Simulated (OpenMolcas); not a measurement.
# N12/ANO-RCC-VDZP (DKH2) run of C2H8Si (dimethylsilane)

What is the vertical electron affinity of C2H8Si (dimethylsilane) at N12/ANO-RCC-VDZP (DKH2)? 

The calculation is run with OpenMolcas 26.06.

**What was measured.**

NIST CCCBDB quotes, for the gas: dipole moment 0.75 D.

How close the calculation comes is told below.

### 1 The structure to begin with

C2H8Si has 11 atoms, charge 0, and is taken as a singlet. As SMILES, `C[SiH2]C`. Geometry: relaxed at PBE0-D4/def2-TZVP.

Bond lengths: C1–Si2 1.872 Å, Si2–C3 1.872 Å, C1–H4 1.092 Å, C1–H5 1.093 Å, C1–H6 1.093 Å, Si2–H7 1.491 Å, Si2–H8 1.491 Å, C3–H9 1.093 Å, C3–H10 1.092 Å, C3–H11 1.093 Å. Some angles: C1–Si2–C3 111.5°, C1–Si2–H7 109.5°, C1–Si2–H8 109.5°, C3–Si2–H7 109.5°, C3–Si2–H8 109.5°, Si2–C1–H4 111.0°, Si2–C1–H5 110.9°, Si2–C1–H6 110.9°, Si2–C3–H9 110.9°, Si2–C3–H10 111.0°.

### 2 Energy and gradient at N12/ANO-RCC-VDZP (DKH2)

Input file job.inp:

```
>>> EXPORT MOLCAS_PRINT=2

&GATEWAY
  COORD
  11
  bohr
  C     -1.98459038     1.82774311    -1.24948691
  Si    -0.58430332    -1.23436910    -0.16554001
  C      2.54470520    -0.74133956     1.40916877
  H     -3.80930992     1.52482001    -2.16581511
  H     -0.74020572     2.76769288    -2.60366465
  H     -2.27693101     3.10841050     0.34411913
  H     -0.26437268    -2.95590960    -2.37368499
  H     -2.35289800    -2.49311568     1.63140056
  H      3.88943431     0.14210740     0.11413946
  H      3.34972853    -2.53601246     2.03599093
  H      2.35233108     0.48225811     3.06192324
  BASIS = ANO-RCC-VDZP
  GROUP = NoSym

&SEWARD
  GRIDINPUT
  Grid=SG1Grid
  End of Grid

&SCF
  KSDFT = 2
  1.0 GGA_X_N12
  1.0 GGA_C_N12
  PRORBITALS = 0

&ALASKA
```

Run with:

```
$ export MOLCAS_MEM=1860
$ pymolcas job.inp > job.log
```

Output:

```text
--- Start Module: gateway ---
[...]
--- Stop Module: gateway /rc=_RC_ALL_IS_WELL_ ---
[...]
      Basis functions           86
[...]
--- Start Module: scf ---
[...]
       Convergence after  12 Iterations
[...]
::    Total KS-DFT energy                            -371.1253605802
[...]
      Total spin, S                                     0.0000000000
[...]
      Total electronic charge=   34.000000
      Total            charge=   -0.000000
[...]
      Dipole Moment (debye):
      Origin of the operator (angstrom)=   -0.0835   -0.1891   -0.0235
                   X=  3.5424E-01               Y=  7.2959E-01               Z=  1.0050E-01           Total=  8.1724E-01
      Quadrupole Moment (debye*angstrom):
[...]
--- Stop Module: scf /rc=_RC_ALL_IS_WELL_ ---
[...]
--- Start Module: alaska ---
[...]
 *              Molecular gradients               *
 **************************************************
  Irreducible representation: a
 ------------------------------------------------------------------------------------------
                              X                       Y                       Z
 ------------------------------------------------------------------------------------------
  C1                3.98373115316986E-04   -2.94798069003122E-04    2.92643865303255E-04
  SI2              -9.39417176670787E-05   -1.07585423470447E-04   -2.03672600329607E-05
  C3               -4.85055777377674E-04    2.26762470966230E-04   -2.71893754932861E-04
  H4               -2.28193010332323E-03   -6.67882422206334E-04   -1.11605962803774E-03
  H5                1.85305942512359E-03    1.01283695342325E-03   -1.76809634383401E-03
  H6               -2.59609480586231E-04    1.45325490337589E-03    2.26760778977608E-03
  H7                2.20236071794999E-04   -1.15586626173991E-03   -1.48157826189488E-03
  H8               -1.17337725287747E-03   -8.35615133105705E-04    1.19803017234066E-03
[...]
--- Stop Module: alaska /rc=_RC_ALL_IS_WELL_ ---
[...]
```

It took 1.8 min on 1 thread of Arm Neoverse N1, shared host; peak memory 0.52 GiB.

### 3 The doublet anion, same level

Input file job.input:

```
* C2H8Si Kohn-Sham DFT

&GATEWAY
  COORD
  11
  bohr
  C     -1.98459038     1.82774311    -1.24948691
  Si    -0.58430332    -1.23436910    -0.16554001
  C      2.54470520    -0.74133956     1.40916877
  H     -3.80930992     1.52482001    -2.16581511
  H     -0.74020572     2.76769288    -2.60366465
  H     -2.27693101     3.10841050     0.34411913
  H     -0.26437268    -2.95590960    -2.37368499
  H     -2.35289800    -2.49311568     1.63140056
  H      3.88943431     0.14210740     0.11413946
  H      3.34972853    -2.53601246     2.03599093
  H      2.35233108     0.48225811     3.06192324
  BASIS
  ANO-RCC-VDZP
  GROUP
  NoSym

&SEWARD
  GRIDINPUT
  Grid=SG1Grid
  End of Grid

&SCF
  UHF
  CHARGE
  -1
  SPIN
  2
  KSDFT
  2
  1.0 GGA_X_N12
  1.0 GGA_C_N12
  PRORBITALS
  0

&ALASKA
```

Run with:

```
$ export MOLCAS_MEM=1860
$ pymolcas job.input > job.log
```

Output:

```text
--- Start Module: gateway ---
[...]
--- Stop Module: gateway /rc=_RC_ALL_IS_WELL_ ---
[...]
      Basis functions           86
[...]
--- Start Module: scf ---
[...]
       Convergence after  18 Iterations
[...]
::    Total KS-DFT energy                            -371.0783341397
[...]
      Total spin, S                                     0.5008447360
[...]
      Total electronic charge=   35.000000
      Total            charge=   -1.000000
[...]
      Dipole Moment (debye):
      Origin of the operator (angstrom)=   -0.0835   -0.1891   -0.0235
                   X= -6.5481E-01               Y= -1.3461E+00               Z= -1.8580E-01           Total=  1.5084E+00
      Center of Charge (angstrom)
[...]
--- Stop Module: scf /rc=_RC_ALL_IS_WELL_ ---
[...]
--- Start Module: alaska ---
[...]
 *              Molecular gradients               *
 **************************************************
  Irreducible representation: a
 ------------------------------------------------------------------------------------------
                              X                       Y                       Z
 ------------------------------------------------------------------------------------------
  C1               -1.01036845877767E-03    1.11228454225287E-03   -6.05728260711036E-04
  SI2              -3.49017972551913E-03   -7.09421936389987E-03   -9.85831471994825E-04
  C3                1.38745200920365E-03   -2.28235516148367E-04    7.56811932895562E-04
  H4                3.11484465851164E-03   -8.43980748126839E-04    1.71759541128047E-03
  H5                2.10788231537107E-03    5.29032241771255E-04   -1.81695120212710E-03
  H6               -1.98098200862251E-04    1.01324671829861E-03    2.59032684826010E-03
  H7                9.03230674045158E-04    1.75867141362751E-04   -1.35885822943882E-03
  H8               -5.55218162916482E-04    5.10478573073403E-04    1.44547434511288E-03
[...]
--- Stop Module: alaska /rc=_RC_ALL_IS_WELL_ ---
[...]
```

It took 2 min on 1 thread of Arm Neoverse N1, shared host; peak memory 0.52 GiB.

### 4 Summary of results

Level: N12/ANO-RCC-VDZP (DKH2).

| quantity | value |
| --- | --- |
| singlet C2H8Si: total energy | -371.12536 Eh |
| singlet C2H8Si: dipole moment | 0.82 D |
| singlet C2H8Si: HOMO energy | -7.33 eV |
| singlet C2H8Si: LUMO energy | -0.45 eV |
| singlet C2H8Si: HOMO–LUMO gap | 6.88 eV |
| singlet C2H8Si: largest force on an atom | 0.142 eV/Å |
| doublet anion: total energy | -371.07833 Eh |
| doublet anion: HOMO energy (highest over α and β) | 3.26 eV |
| doublet anion: ⟨S²⟩ | 0.752 |
| vertical electron affinity (to the doublet anion) | -1.280 eV |

What this shows: This program's gradients are faulty for this kind of reference, so any forces in the log (doublet anion) can't be trusted; the energy can. The anion lies 1.28 eV (30 kcal/mol) above the neutral: the electron isn't bound at this level, and such a value depends on the basis. Without diffuse functions anions come out too high. At N12/ANO-RCC-VDZP: The measured dipole moment is 0.75 D (NIST CCCBDB); the computed value is 0.07 D (9 %) too high. The HOMO (doublet anion) lies at positive energy, 3.26 eV, as semi-local functionals often give for anions; only total energies tell whether the electron is bound.
